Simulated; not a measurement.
With LDA (plane waves, PAW), SnS₂ in the CdI2 type structure (P-3m1) relaxes to a = 3.632 Å, c = 5.701 Å. Sn has 6 nearest neighbours from 2.56 Å (octahedral); S has 3 nearest neighbours from 2.56 Å (trigonal pyramidal). Against the elements it lies at -428 meV/atom, with no fitted shifts.

The Kohn–Sham gap is 1.02 eV (indirect). The electron mass is 0.22, 0.36, 0.72 mₑ (principal values). The hole mass is 0.22, 3.9, 7.1 mₑ (principal values).

An equation-of-state fit gives a bulk modulus of 275 kbar. The relaxed-ion elastic constants in GPa are C11 = 134, C12 = 37.1, C13 = 16.7, C14 = -1.0, C33 = 29.7, C44 = 11.5. The elastic constants imply a Debye temperature near 266 K. Without the LO–TO term the highest mode at Γ lies at 41.7 meV.

Measured, for comparison: gap (eV) 2.18 [indirect; temperature not stated; as given in Joseph M. Gonzalez, Ivan I. Oleynik, Physical review. B. (2016), arXiv:1609.04381] against 1.02 (no spin–orbit coupling); a (Å) 3.646 [room temperature; as given in arXiv:1803.05430] against 3.632; c (Å) 5.893 [room temperature; as given in arXiv:1803.05430] against 5.701. The calculation is for a static lattice.

The LDA relaxation kept the symmetry of its start. A crystal of weakly bound layers computed without a dispersion correction: the cell and the soft elastic constants depend strongly on that. The references are the lowest solids computed at this level, not always the standard phases. Scalar-relativistic: spin–orbit coupling is off unless named, which matters more the heavier the elements.

Potentials: the later of the program's two PAW sets.
